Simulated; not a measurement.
We consider chalcopyrite AgGaSe2, described by PBE-D4 (PAW).

Run with plane-wave cutoff 520 eV, 8×8×8 k mesh, Fermi–Dirac smearing 0.01 eV, no spin polarisation, scalar-relativistic PAW data made under PBE.

Shape and atoms are relaxed at each volume.

The direct gap at Γ against volume; x = 100 ln(V/24.543 Å³). One gap is withheld.

| V (Å³/atom) | x | gap (eV) |
|---|---|---|
| 23.561 | -4.08 | 0.443 |
| 24.052 | -2.02 | 0.386 |
| 24.543 | 0.00 | 0.332 |
| 25.033 | 1.98 | 0.282 |
| 25.524 | 3.92 | ? |

Q: Fit a straight line to the rows shown, give the volume deformation potential and predict the withheld gap.

A: Means of the 4 rows: x̄ = -1.030, ȳ = 0.3608 eV. Σ(x − x̄)(y − ȳ) = -0.5425 and Σ(x − x̄)² = 20.404, so the slope is -0.0266 eV per unit of x, and dE_g/d ln V = -2.7 eV. At x = 3.92: 0.3608 + (-0.0266) × (3.92 − (-1.030)) = 0.229 eV. The run gives 0.236 eV, 0.007 eV above the line, as the curve bends the same way over all rows.

Measured, for comparison: band gap 1.83 eV (temperature not stated, no zero-point or thermal correction, direct or pseudo-direct at Γ; as tabulated in Ghosh et al. (2024), arXiv:2401.16805).

Spin–orbit coupling is not included.
